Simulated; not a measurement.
# The cluster Te₃− (doublet): single points with varied inputs

How do the results and run time of the cluster Te₃− (doublet) respond when the settings are drawn wide?

The runs use an electronic-structure code, Gaussian basis; the settings change from run to run.

2 further runs of the same task are left out: 1 that didn't finish, 1 set aside as unsound or not needed.

### 1 The molecule

An earlier PBE0-D4/def2-SVPD relaxation fixed the geometry. Te takes a core potential in def2 sets; no spin-orbit term is included.

3 atoms, charge -1, spin multiplicity 2.

Atoms are counted from 1 here; the program's logs count them from 0.

Bond lengths: Te1–Te3 2.675 Å, Te2–Te3 2.675 Å. Angles: Te1–Te3–Te2 113.8°.

### 2 PBE0/def2-TZVPD

Set apart from the defaults: charge -2, multiplicity 1, D3(BJ) with three-body dispersion.

The input, in.yaml:

```yaml
crystal:
  periodic: [false, false, false]
  atoms:
    - {symbol: Te, position_ang: [2.185164, -0.573320, 0.389655]}
    - {symbol: Te, position_ang: [-1.704040, 1.351070, -0.725498]}
    - {symbol: Te, position_ang: [-0.481125, -0.777750, 0.335843]}
basis:
  gaussian: {orbitals: def2-TZVPD}
total_charge: -2
hamiltonian: {xc: {name: PBE0}, dispersion: d3bjatm}
```

Command:

```console
> dft run in.yaml --threads 4 --pin off --events-out ev --progress --plain --max-ram 3916MiB
```

The log of the run:

```text
Functional definition: PBE0
  name "PBE0"
  cite "Adamo & Barone, J. Chem. Phys. 110, 6158 (1999) doi:10.1063/1.478522"
  cite "Perdew, Burke & Ernzerhof, Phys. Rev. Lett. 77, 3865 (1996) doi:10.1103/PhysRevLett.77.3865"
  parent pbe
  parameter a = 0.25
  parameter kappa = 0.804
  parameter beta = 0.06672455060314922
  exchange = (1 - a)*pbe_x(kappa = kappa, mu = beta*pi^2/3) + a*exact_x
  correlation = pbe_c(beta = beta)
1431 factors; their error is unknown
mean field evaluation 1: about -21862.1490 eV, gradient 6.7e1 eV
mean field evaluation 2: about -21822.8880 eV, gradient 1.6e2 eV
mean field evaluation 4: about -21882.2142 eV, gradient 1.1e1 eV
mean field evaluation 8: about -21882.6712 eV, gradient 9.7e-2 eV
mean field evaluation 16: about -21883.1491 eV, gradient 6.3e-4 eV
mean field evaluation 32: about -21880.4422 eV, gradient 5.4e-3 eV
mean field -21883.14912762 eV, -804.1908975087 hartree, gradient 5.4e-5 eV, S^2 0.000000; 2 other end points of the search recorded, 0 dependent functions left out
reference -21883.14915472 eV, -804.1908985048 hartree; 37, 37 occupied and 140, 140 virtual orbitals, 1431 factors
Total energy: -21883.28622158 eV, -804.1959356190 hartree
```

Wall time 21 s (4 threads of Intel Xeon at 2.50GHz, shared host).

### 3 rPW86-PBE/def2-SVP

Set apart from the defaults: restricted open-shell orbitals, D3(BJ) dispersion.

Edit in.yaml of step 2 so:

```diff
@@ -7,4 +7,6 @@
 basis:
-  gaussian: {orbitals: def2-TZVPD}
-total_charge: -2
-hamiltonian: {xc: {name: PBE0}, dispersion: d3bjatm}
+  gaussian: {orbitals: def2-SVP}
+total_charge: -1
+magnetization: {spin_polarized: false, initial_magnetization: 1}
+hamiltonian: {xc: {name: rPW86-PBE}, dispersion: d3bj}
+scf: {omitted_lower_state_checks: [starts]}
```

Same command.

The log of the run:

```text
Functional definition: rPW86-PBE
  name "rPW86-PBE"
  cite "Murray, Lee & Langreth, J. Chem. Theory Comput. 5, 2754 (2009) doi:10.1021/ct900365q"
  cite "Perdew, Burke & Ernzerhof, Phys. Rev. Lett. 77, 3865 (1996) doi:10.1103/PhysRevLett.77.3865"
  parent pbe
  exchange = rpw86_x
  correlation = pbe_c
these checks for a lower state are left out or cut short: starts
960 factors; their error is unknown
mean field evaluation 1: about -21900.2670 eV, gradient 2.4e1 eV
mean field evaluation 2: about -21886.5337 eV, gradient 6.3e1 eV
mean field evaluation 4: about -21902.7385 eV, gradient 2.3e0 eV
mean field evaluation 8: about -21902.7606 eV, gradient 7.4e-2 eV
mean field evaluation 16: about -21902.7607 eV, gradient 8.7e-5 eV
mean field -21902.76065648 eV, -804.9116079011 hartree, gradient 2.3e-5 eV, S^2 0.750000; 0 other end points of the search recorded, 0 dependent functions left out
reference -21902.76073555 eV, -804.9116108070 hartree; 37, 36 occupied and 41, 42 virtual orbitals, 960 factors
Total energy: -21902.89712318 eV, -804.9166229598 hartree
Checks for a lower state left out: starts
```

Run time: 6.5 s. Hardware: 4 threads of Intel Xeon at 2.50GHz, shared host.

### 4 B97M-V/x2c-TZVPPall

This run has restricted open-shell orbitals, a point charge of 0.50 e beside it.

Edit in.yaml of step 3 so:

```diff
@@ -7,6 +7,7 @@
 basis:
-  gaussian: {orbitals: def2-SVP}
+  gaussian: {orbitals: x2c-TZVPPall, point_charges: [{charge: 0.50, position_ang: [4.794, -0.958, -0.560]}]}
 total_charge: -1
 magnetization: {spin_polarized: false, initial_magnetization: 1}
-hamiltonian: {xc: {name: rPW86-PBE}, dispersion: d3bj}
+hamiltonian: {xc: {name: B97M-V}}
 scf: {omitted_lower_state_checks: [starts]}
+output: {forces: true}
```

The command is unchanged.

The log of the run (excerpt; [...] marks lines left out):

```text
Functional definition: B97M-V
  name "B97M-V"
  cite "Mardirossian & Head-Gordon, J. Chem. Phys. 142, 074111 (2015) doi:10.1063/1.4907719"
  cite "Becke, J. Chem. Phys. 107, 8554 (1997) doi:10.1063/1.475007"
  cite "Vydrov & Van Voorhis, J. Chem. Phys. 133, 244103 (2010) doi:10.1063/1.3521275"
  # Of w^i u^j: cxij and so on, Table III.
[...]
  gx(w, u) = cx00 + cx01*u + cx02*u^2 + (cx10 + cx11*u)*w
  gss(w, u) = css00 + css02*u^2 + css10*w + (css32*w^3 + css42*w^4)*u^2
  gos(w, u) = cos00 + cos01*u + cos03*u^3 + cos10*w + cos32*w^3*u^2
[...]
      + integral(e_c_pw_mod_opposite_spin*gos(b97_w_opposite, b97_u_opposite)) + vv10(b, c)
[...]
1503 factors; their error is unknown
[...]
mean field -554523.78033873 eV, -20378.3730577300 hartree, gradient 3.2e-5 eV, S^2 0.750000; 0 other end points of the search recorded, 0 dependent functions left out
[...]
reference -554523.78037793 eV, -20378.3730591707 hartree; 79, 78 occupied and 101, 102 virtual orbitals, 1503 factors
Total energy: -554523.78037793 eV, -20378.3730591707 hartree
Relativity: scalar
Atom 0 at     2.185164    -0.573320     0.389655 Å, force     0.776122     0.014205     0.025633 eV/Å
Atom 1 at    -1.704040     1.351070    -0.725498 Å, force     0.109975    -0.153316     0.059854 eV/Å
Atom 2 at    -0.481125    -0.777750     0.335843 Å, force    -0.231066     0.084993    -0.183438 eV/Å
Dipole moment:    -1.063786     0.021767     0.076912 e Å
Checks for a lower state left out: starts
```

Run time: 35 s. Hardware: 4 threads of Intel Xeon at 2.50GHz, shared host.

Largest force 0.777 eV/Å.

### 5 The runs in one table

```csv
level,charge,multiplicity,geometry,functions,energy (eV),time
PBE0/def2-TZVPD,-2,1,relaxed,177,-21883.286,21 s
rPW86-PBE/def2-SVP,-1,2,relaxed,78,-21902.897,6.5 s
B97M-V/x2c-TZVPPall,-1,2,"relaxed, point charge",180,-554523.780,35 s
```

### 6 Results

| quantity | value |
| --- | --- |
| runs | 3 |
| quickest | rPW86-PBE/def2-SVP, 6.5 s |
| slowest | B97M-V/x2c-TZVPPall, 35 s |

The runs differ in state or geometry as well as level, so their energies can't be set against each other. B97M-V/x2c-TZVPPall took 5 times as long as rPW86-PBE/def2-SVP. The jobs differ in tasks and options as well as level.
